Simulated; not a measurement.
# AlHO (singlet): one geometry, many settings at distance Al1–H3 = 1.741 Å

What do other methods and options give for AlHO (singlet) at this geometry, and how long do they take?

Method: the settings change from run to run; program: unnamed code, Gaussian basis.

24 further runs of the same task are left out: 6 for a known fault of the program, 2 for a mislabelled method, 9 that didn't finish, 7 set aside as unsound or not needed.

### Step 1. The system

The geometry derives from a PBE0/def2-TZVP stationary point (not a proven minimum). One bond is set to the value named and the two fragments are kept rigid.

3 atoms, charge 0, spin multiplicity 1.

Atoms are counted from 1 here; the program's logs count them from 0.

Bond lengths: Al1–O2 1.594 Å, Al1–H3 1.741 Å. Angles: O2–Al1–H3 180.0°.

### Step 2. CISD/cc-pVTZ-DK

in.yaml reads:

```yaml
crystal:
  periodic: [false, false, false]
  atoms:
    - {symbol: Al, position_ang: [0.000000, 0.000000, -0.049084]}
    - {symbol: O, position_ang: [0.000000, 0.000000, -1.642832]}
    - {symbol: H, position_ang: [0.000000, 0.000000, 1.691916]}
basis:
  gaussian: {orbitals: cc-pVTZ-DK}
correlation: {active_space: {ras: {orbitals: [5, 0, 67], electrons: 10, max_holes: 2, max_particles: 2}, fixed_orbitals: true}}
scf: {lower_state_search: off}
```

Run with:

```
> dft run in.yaml --threads 1 --pin off --events-out ev --progress --plain --max-ram 2393MiB
```

The log of the run:

```text
Functional definition: HF
  name "HF"
  cite "Fock, Z. Phys. 61, 126 (1930) doi:10.1007/BF01340294"
  parent pbe
  exchange = exact_x
  correlation = 0
these checks for a lower state are left out or cut short: stability, starts, cluster_reference, orbital_swaps, neighbouring_geometries, increment
475 factors; integrals over basis functions are off by at most 1.2e-3 eV
mean field evaluation 1: about -8642.1555 eV, gradient 5.5e1 eV
mean field evaluation 2: about -8642.1628 eV, gradient 5.5e1 eV
mean field evaluation 4: about -8648.7297 eV, gradient 4.9e0 eV
mean field evaluation 8: about -8648.8315 eV, gradient 2.2e-3 eV
mean field -8648.83153699 eV, -317.8386965959 hartree, gradient 5.5e-6 eV, S^2 0.000000; 0 other end points of the search recorded, 0 dependent functions left out
reference -8648.83153699 eV, -317.8386965959 hartree; 11, 11 occupied and 67, 67 virtual orbitals, 475 factors
state -8657.12363504 eV, -318.1434255786 hartree
Total energy: -8657.12363504 eV, -318.1434255786 hartree
Relativity: scalar
Checks for a lower state left out: stability, starts, cluster_reference, orbital_swaps, neighbouring_geometries, increment
```

It took 3 s on 1 thread of Arm Neoverse V1, shared host.

From the report: 41,734 determinants.

### Step 3. MP2 on RHF/def2-SVP

in.yaml reads:

```yaml
crystal:
  periodic: [false, false, false]
  atoms:
    - {symbol: Al, position_ang: [0.000000, 0.000000, -0.049084]}
    - {symbol: O, position_ang: [0.000000, 0.000000, -1.642832]}
    - {symbol: H, position_ang: [0.000000, 0.000000, 1.691916]}
basis:
  gaussian: {orbitals: def2-SVP, point_charges: [{charge: 0.50, position_ang: [4.024, -0.406, 0.337]}]}
magnetization: {spin_polarized: false}
correlation: {method: mp2, electrons: all}
accuracy: high
output: {forces: true}
```

Same command.

The log of the run, shortened:

```text
Functional definition: HF
  name "HF"
  cite "Fock, Z. Phys. 61, 126 (1930) doi:10.1007/BF01340294"
  parent pbe
[...]
640 factors; integrals over basis functions are off by at most 5.3e-9 eV
[...]
mean field -8630.38489569 eV, -317.1607950315 hartree, gradient 2.2e-8 eV, S^2 0.000000; 0 other end points of the search recorded, 0 dependent functions left out
reference -8630.38489569 eV, -317.1607950315 hartree; 11, 11 occupied and 26, 26 virtual orbitals, 640 factors
second order -7.60404763 eV of doubles, -0.00000000 eV of singles
[...]
Total energy: -8637.98894332 eV, -317.4402386278 hartree
Atom 0 at     0.000000     0.000000    -0.049084 Å, force    -0.398669     0.040224     3.464369 eV/Å
Atom 1 at     0.000000     0.000000    -1.642832 Å, force     0.236447    -0.023856    -1.386209 eV/Å
Atom 2 at     0.000000     0.000000     1.691916 Å, force     0.096354    -0.009722    -2.032520 eV/Å
Dipole moment:    -0.103418     0.010434     0.688581 e Å
```

Run time: 0.57 s. Hardware: 1 thread of Arm Neoverse V1, shared host.

### Step 4. CCSDT on RHF/6-31G

in.yaml reads:

```yaml
crystal:
  periodic: [false, false, false]
  atoms:
    - {symbol: Al, position_ang: [0.000000, 0.000000, -0.049084]}
    - {symbol: O, position_ang: [0.000000, 0.000000, -1.642832]}
    - {symbol: H, position_ang: [0.000000, 0.000000, 1.691916]}
basis:
  gaussian: {orbitals: 6-31G}
magnetization: {spin_polarized: false}
correlation: {method: ccsdt, electrons: valence}
scf: {lower_state_search: off}
```

The command is unchanged.

The log of the run, shortened:

```text
Functional definition: HF
  name "HF"
  cite "Fock, Z. Phys. 61, 126 (1930) doi:10.1007/BF01340294"
  parent pbe
[...]
446 factors; integrals over basis functions are off by at most 6.4e-8 eV
[...]
mean field -8632.51865682 eV, -317.2392093068 hartree, gradient 2.5e-6 eV, S^2 0.000000; 0 other end points of the search recorded, 0 dependent functions left out
6 core orbitals not correlated: weight in the atoms' cores, before any rotation towards them, 1.000 or more for the frozen orbitals, at most 0.000 for the correlated occupied ones
reference -8632.51865682 eV, -317.2392093068 hartree; 5, 5 occupied and 13, 13 virtual orbitals, 446 factors
second order -5.41143192 eV of doubles, -0.00000000 eV of singles
cycle   1  -4.64772656 eV  change    7.6e-1 eV  update   2.2e-1
[...]
cycle  17  -5.59955337 eV  change   -1.3e-7 eV  update   4.9e-7
Total energy: -8638.11821019 eV, -317.4449890977 hartree
Checks for a lower state left out: stability, starts, cluster_reference, orbital_swaps, neighbouring_geometries, increment
```

Run time: 0.58 s. Hardware: 1 thread of Arm Neoverse V1, shared host.

From the report: correlation -5.5996 eV; T1 0.039; largest double amplitude 0.08.

### Step 5. BCCD(T) on RHF/pcseg-2

in.yaml, as its differences from that of step 4:

```diff
@@ -7,5 +7,5 @@
 basis:
-  gaussian: {orbitals: 6-31G}
+  gaussian: {orbitals: pcseg-2}
 magnetization: {spin_polarized: false}
-correlation: {method: ccsdt, electrons: valence}
-scf: {lower_state_search: off}
+correlation: {method: bccd_t, electrons: outside_noble_gas}
+scf: {omitted_lower_state_checks: [cluster_reference]}
```

Launched as before.

The log of the run, shortened:

```text
Functional definition: HF
  name "HF"
  cite "Fock, Z. Phys. 61, 126 (1930) doi:10.1007/BF01340294"
  parent pbe
[...]
483 factors; integrals over basis functions are off by at most 1.6e-3 eV
[...]
mean field -8635.48251634 eV, -317.3481291353 hartree, gradient 3.3e-6 eV, S^2 0.000000; 0 other end points of the search recorded, 0 dependent functions left out
6 core orbitals not correlated: weight in the atoms' cores, before any rotation towards them, 1.000 or more for the frozen orbitals, at most 0.000 for the correlated occupied ones
reference -8635.48251634 eV, -317.3481291353 hartree; 5, 5 occupied and 67, 67 virtual orbitals, 483 factors
second order -8.79885203 eV of doubles, -0.00000000 eV of singles
cycle   1  -8.18758785 eV  change    6.1e-1 eV  update   1.5e-1
[...]
cycle  10  -8.70848361 eV  change   -6.2e-7 eV  update   1.0e-5
perturbative correction -0.49259208 eV, -0.0181024252 hartree
Total energy: -8644.68359204 eV, -317.6862624303 hartree
Checks for a lower state left out: cluster_reference
```

Wall time 1.3 s (1 thread of Arm Neoverse V1, shared host).

From the report: correlation -9.2011 eV; largest double amplitude 0.05.

### Step 6. All runs side by side

Where basis and cores are those of an earlier FCI/6-31G run (-8638.1442 eV), and the state is the same kind, the miss against it is given.

```csv
level,correlated,functions,energy (eV),from FCI (meV),time
CISD/cc-pVTZ-DK,outside noble gas,78,-8657.1236,,3 s
MP2 on RHF/def2-SVP (beside a point charge),all,37,-8637.9889,,0.57 s
CCSDT on RHF/6-31G,valence,24,-8638.1182,25.9,0.58 s
BCCD(T) on RHF/pcseg-2,outside noble gas,78,-8644.6836,,1.3 s
```

### Step 7. Results

| quantity | value |
| --- | --- |
| runs | 4 |
| quickest | MP2 on RHF/def2-SVP (beside a point charge), 0.57 s |
| slowest | CISD/cc-pVTZ-DK, 3 s |

**Reading.** Total energies in different bases, with other cores or another treatment of relativity can't be set against each other. CISD/cc-pVTZ-DK took 5 times as long as MP2 on RHF/def2-SVP (beside a point charge); the jobs differ in more than the method.
